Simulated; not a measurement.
System: chalcopyrite AgAlSe2. Method: PBE0+SOC (plane waves, PAW).

Numerical settings: plane-wave cutoff 460 eV, 6×6×6 k mesh, Fermi–Dirac smearing 0.01 eV, PAW data made under PBE.

Cell (measured lattice):

```yaml
crystal:
  lattice:
    - [-2.97500, 2.97500, 5.37500]
    - [2.97500, -2.97500, 5.37500]
    - [2.97500, 2.97500, -5.37500]
  atoms:
    - { symbol: Al, position: [0.50000, 0.50000, 0.00000] }
    - { symbol: Al, position: [0.25000, 0.75000, 0.50000] }
    - { symbol: Ag, position: [0.00000, 0.00000, 0.00000] }
    - { symbol: Ag, position: [0.75000, 0.25000, 0.50000] }
    - { symbol: Se, position: [0.87500, 0.84509, 0.47009] }
    - { symbol: Se, position: [0.15491, 0.62500, 0.02991] }
    - { symbol: Se, position: [0.37500, 0.40491, 0.52991] }
    - { symbol: Se, position: [0.59509, 0.12500, 0.97009] }
```

Problem. What does this level give for the band gap?

Solution. 
- band gap = 2.88 eV (on the SCF k mesh) (direct)

Measured, for comparison: band gap 2.55 eV (temperature not stated, no zero-point or thermal correction, direct or pseudo-direct at Γ; as tabulated in Ghosh et al. (2024), arXiv:2401.16805). Computed (rounded) less measured: band gap +0.33 eV.

Note: cell and atoms aren't relaxed at this level (largest force component 0.39 eV/Å, pressure 2.1 GPa).

Static lattice: no zero-point or thermal effects.

Cost on a shared machine: roughly 2.8 core-hours.
